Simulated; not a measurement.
Question: Pd (fcc (Cu type), Fm-3m) is relaxed with DFT-r²SCAN with PAW potentials. What lattice parameters of the conventional cell result?

Answer: a = 3.907 Å.

Measured, for comparison: a (Å) 3.876 [static lattice; 0 K; as given in Daniel Mejia-Rodriguez, S. B. Trickey, Physical review. B. (2018), arXiv:1807.09216] against 3.907. The calculation is for a static lattice.

Symmetry was held in the r²SCAN relaxation. The run is not spin-polarised.

Potentials: the later of the program's two PAW sets.
